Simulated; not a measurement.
**CHO+ (triplet): wave-function methods side by side, def2-QZVPP**

Aim: climb from Hartree-Fock through coupled cluster for CHO+ (triplet) at one geometry and basis, and see what each rung misses.

Program: an electronic-structure code, Gaussian basis. Level of theory: def2-QZVPP, core rule «outside noble gas», up to 2 orbitals frozen. These are calculated values, not measurements.

To be run: UHF; ROHF; CCSD(T) on UHF.

2 further runs of the same task are left out: 2 set aside as unsound or not needed.

**1. What is computed**

The geometry is a PBE0/def2-TZVP stationary point (not a proven minimum) of the parent state, kept for this charge and spin.

3 atoms, charge 1, spin multiplicity 3.

Atoms are counted from 1 here; the program's logs count them from 0.

Bond lengths: O1–C2 1.265 Å, O1–H3 0.984 Å. Angles: C2–O1–H3 114.4°.

In the tables R marks a restricted open-shell determinant and U an unrestricted one; energies count from the table's Hartree-Fock row.

**2. UHF**

Contents of in.yaml:

```yaml
crystal:
  periodic: [false, false, false]
  atoms:
    - {symbol: O, position_ang: [0.000000, -0.101264, 0.500232]}
    - {symbol: C, position_ang: [0.000000, 0.073612, -0.752550]}
    - {symbol: H, position_ang: [0.000000, 0.730231, 1.027088]}
basis:
  gaussian: {orbitals: "def2-QZVPP.json"}
total_charge: 1
magnetization: {spin_polarized: true, initial_magnetization: 2}
hamiltonian: {xc: hf}
output: {orbitals: {seedname: orbitals}}
```

Launch:

```
$ dft run in.yaml --threads 1 --pin off --events-out ev --progress --plain --max-ram 2393MiB
```

Standard output:

```text
Functional definition: HF
  name "HF"
  cite "Fock, Z. Phys. 61, 126 (1930) doi:10.1007/BF01340294"
  parent pbe
  exchange = exact_x
  correlation = 0
510 factors; their error is unknown
mean field evaluation 1: about -3064.8742 eV, gradient 4.1e1 eV
mean field evaluation 2: about -3067.2458 eV, gradient 3.2e1 eV
mean field evaluation 4: about -3070.7571 eV, gradient 1.6e0 eV
mean field evaluation 8: about -3070.8593 eV, gradient 2.4e-1 eV
mean field evaluation 16: about -3070.8797 eV, gradient 1.1e-5 eV
mean field evaluation 32: about -3069.9469 eV, gradient 4.9e-1 eV
mean field evaluation 64: about -3069.9392 eV, gradient 1.4e-4 eV
mean field -3070.87967072 eV, -112.8527463821 hartree, gradient 1.1e-5 eV, S^2 2.058404; 3 other end points of the search recorded, 0 dependent functions left out
reference -3070.87967072 eV, -112.8527463821 hartree; 8, 6 occupied and 136, 138 virtual orbitals, 510 factors
Total energy: -3070.87967072 eV, -112.8527463821 hartree
```

Wall time 10 s (1 thread of Intel Xeon Platinum 8259CL at 2.50GHz, shared host).

From the report: ⟨S²⟩ of the determinant 2.058 (pure triplet: 2.00).

**3. ROHF**

in.yaml: that of step 2 with these lines changed.

```diff
@@ -9,3 +9,3 @@
 total_charge: 1
-magnetization: {spin_polarized: true, initial_magnetization: 2}
+magnetization: {spin_polarized: false, initial_magnetization: 2}
 hamiltonian: {xc: hf}
```

The command is unchanged.

Standard output:

```text
Functional definition: HF
  name "HF"
  cite "Fock, Z. Phys. 61, 126 (1930) doi:10.1007/BF01340294"
  parent pbe
  exchange = exact_x
  correlation = 0
510 factors; their error is unknown
mean field evaluation 1: about -3064.9103 eV, gradient 5.4e1 eV
mean field evaluation 2: about -3063.7416 eV, gradient 5.4e1 eV
mean field evaluation 4: about -3070.6416 eV, gradient 2.8e0 eV
mean field evaluation 8: about -3070.7119 eV, gradient 1.3e-1 eV
mean field evaluation 16: about -3070.7287 eV, gradient 2.2e-5 eV
mean field evaluation 32: about -3070.7050 eV, gradient 4.5e-1 eV
mean field evaluation 64: about -3069.7728 eV, gradient 3.1e0 eV
mean field -3070.72870754 eV, -112.8471985873 hartree, gradient 3.0e-5 eV, S^2 2.000000; 3 other end points of the search recorded, 0 dependent functions left out
reference -3070.72870754 eV, -112.8471985873 hartree; 8, 6 occupied and 136, 138 virtual orbitals, 510 factors
Total energy: -3070.72870754 eV, -112.8471985873 hartree
```

Wall time 6 s (1 thread of Intel Xeon Platinum 8259CL at 2.50GHz, shared host).

**4. CCSD(T) on UHF**

in.yaml: that of step 3 with these lines changed.

```diff
@@ -9,4 +9,3 @@
 total_charge: 1
-magnetization: {spin_polarized: false, initial_magnetization: 2}
-hamiltonian: {xc: hf}
-output: {orbitals: {seedname: orbitals}}
+magnetization: {spin_polarized: true, initial_magnetization: 2}
+correlation: {method: ccsd_t, electrons: outside_noble_gas}
```

Launch:

```
$ dft run in.yaml --threads 4 --pin off --events-out ev --progress --plain --max-ram 9574MiB
```

Standard output (excerpt; [...] marks lines left out):

```text
Functional definition: HF
  name "HF"
  cite "Fock, Z. Phys. 61, 126 (1930) doi:10.1007/BF01340294"
  parent pbe
[...]
898 factors; integrals over basis functions are off by at most 6.6e-4 eV
[...]
mean field -3070.87972072 eV, -112.8527482194 hartree, gradient 1.8e-6 eV, S^2 2.058404; 8 other end points of the search recorded, 0 dependent functions left out
determinant -3070.87972072 eV, -112.8527482194 hartree, with singles and doubles -3080.13346414 eV, -113.1928170178 hartree
determinant -3069.93930232 eV, -112.8181884808 hartree, with singles and doubles -3079.07264628 eV, -113.1538326804 hartree
determinant -3067.84251100 eV, -112.7411328210 hartree, with singles and doubles -3076.69364359 eV, -113.0664059442 hartree
determinant -3067.73333163 eV, -112.7371205529 hartree, with singles and doubles -3076.43436498 eV, -113.0568776309 hartree
2 core orbitals not correlated: weight in the atoms' cores, before any rotation towards them, 1.000 or more for the frozen orbitals, at most 0.000 for the correlated occupied ones
reference -3070.87972072 eV, -112.8527482194 hartree; 6, 4 occupied and 136, 138 virtual orbitals, 898 factors
second order -8.92608930 eV of doubles, -0.00000000 eV of singles
cycle   1  -9.11900479 eV  change   -9.5e-1 eV  update   2.1e-2
[...]
cycle  12  -9.16871462 eV  change    5.2e-6 eV  update   4.0e-6
perturbative correction -0.40905302 eV, -0.0150324212 hartree
Total energy: -3080.45748836 eV, -113.2047246880 hartree
```

Wall time 24 s (4 threads of Intel Xeon Platinum 8259CL at 2.50GHz, shared host); peak memory 1.4 GiB.

From the report: ⟨S²⟩ of the determinant 2.058 (pure triplet: 2.00); correlation -9.5778 eV; T1 0.028; largest double amplitude 0.08.

**5. All levels against the top one**

No level here is safe as a reference; UCCSD(T) serves as a yardstick only. 

| method | energy from the lowest RHF (meV) | from UCCSD(T) (meV) | time |
| --- | --- | --- | --- |
| RHF | 0.0 | +9728.8 |  |
| UHF | -151.0 | +9577.8 |  |
| UMP2 | -9077.1 | +651.7 |  |
| UCCSD | -9319.7 | +409.1 |  |
| UCCSD(T) | -9728.8 | 0 | 24 s |

**6. What came out**

| quantity | value |
| --- | --- |
| UCCSD(T) below the RHF energy | -9.7288 eV |
| UMP2 from UCCSD(T) | +651.7 meV |
